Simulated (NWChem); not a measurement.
# B3LYP/6-31G(d) (spherical functions) run of SF2 (SMILES FSF)

Wanted: energy and gradient of SF2. Input form: an ASE script.

The results are computed with NWChem 7.3.0.

3 further runs of the same task are left out: 3 set aside as unsound or not needed.

**The experiment to reproduce.**

From NIST CCCBDB, for the gas: dipole moment 1.05 D.

The runs below are set against these values where they give the same quantity.

## Step 1: The system as given

SF2 has 3 atoms, charge 0, and is taken as a singlet. As SMILES, `FSF`. The coordinates come from a PBE0-D4/def2-TZVP relaxation.

Bond lengths: F1–S2 1.590 Å, S2–F3 1.590 Å. Angles: F1–S2–F3 98.6°.

## Step 2: Energy and forces at B3LYP/6-31G(d) (spherical functions)

The input, run.py:

```python
from ase import Atoms
from ase.calculators.nwchem import NWChem

mol = Atoms(['F', 'S', 'F'], positions=[
    [0.440140, 1.116450, 0.365400],
    [-0.601990, 0.126530, -0.315250],
    [0.161840, -1.242970, -0.050150],
])

calc = NWChem(
    label='f2s',
    theory='dft',
    memory='2200 mb',
    basis='6-31G*',
    basispar='spherical bse',
    dft={'xc': 'b3lyp', 'mult': '1', 'grid': 'xfine', 'convergence': 'energy 1e-08', 'iterations': '100', 'mulliken': None},
)
mol.calc = calc

forces = mol.get_forces()
e = mol.get_potential_energy()
print(f"E = {e:.6f} eV")
print("forces (eV/A):")
for s, f in zip(mol.symbols, forces):
    print(f"{s:2s} {f[0]:10.5f} {f[1]:10.5f} {f[2]:10.5f}")
print("dipole (e A):", mol.get_dipole_moment().round(4))
```

Started as:

```bash
$ export ASE_NWCHEM_COMMAND="nwchem PREFIX.nwi > PREFIX.nwo"
$ python run.py
```

The log of the run:

```text
E = -16266.740150 eV
forces (eV/A):
F     0.73837    0.84800    0.49864
S    -1.24591    0.26200   -0.65244
F     0.50754   -1.10995    0.15380
dipole (e A): [-0.2072  0.0435 -0.1085]
```

The calculator wrote f2s.nwi:

```
title "f2s"

permanent_dir f2s

scratch_dir f2s

start f2s

geometry units angstrom nocenter noautosym noautoz
  F  4.4013999999999998e-01 1.1164499999999999e+00 3.6540000000000000e-01
  S  -6.0199000000000003e-01 1.2653000000000000e-01 -3.1524999999999997e-01
  F  1.6184000000000001e-01 -1.2429699999999999e+00 -5.0150000000000000e-02
end

memory 2200 mb

basis spherical bse noprint
   * library 6-31G*
end

dft
  xc b3lyp
  mult 1
  grid xfine
  convergence energy 1e-08
  iterations 100
  mulliken
end

task dft gradient
```

f2s.nwo, cut to the lines that bear on the results:

```text
[...]
      One electron energy =    -1054.121381987903
[... 1 line left out ...]
    Exchange-Corr. energy =      -46.673378516837
[... 6 lines left out ...]
                       DFT Final Molecular Orbital Analysis
[... 380 lines left out ...]
          Convergence on density requested:  1.00D-05
[...]
  wavefunction    = closed shell
                         DFT ENERGY GRADIENTS
    atom               coordinates                        gradient
                 x          y          z           x          y          z
   1 F       0.831744   2.109785   0.690506   -0.014359  -0.016491  -0.009697
   2 S      -1.137596   0.239107  -0.595736    0.024229  -0.005095   0.012688
   3 F       0.305833  -2.348873  -0.094770   -0.009870   0.021585  -0.002991
[...]
```

Run time: 6 s. Hardware: 1 thread of Intel Xeon Platinum 8488C (Sapphire Rapids), shared host; peak memory 0.12 GiB.

## Step 3: What came out

At B3LYP/6-31G* (spherical functions):

| quantity | value |
| --- | --- |
| total energy | -597.79168 Eh |
| dipole moment | 1.14 D |
| HOMO energy | -6.60 eV |
| LUMO energy | -1.47 eV |
| HOMO–LUMO gap | 5.13 eV |
| largest force on an atom | 1.431 eV/Å |

**Reading.** Mulliken charges run from -0.34 on F1 to +0.68 on S2; they depend strongly on the basis. The largest force is 1.43 eV/Å: the shape isn't a stationary point for this species at this level. The measured dipole moment is 1.05 D (NIST CCCBDB); the computed value is 0.09 D (9 %) too high.
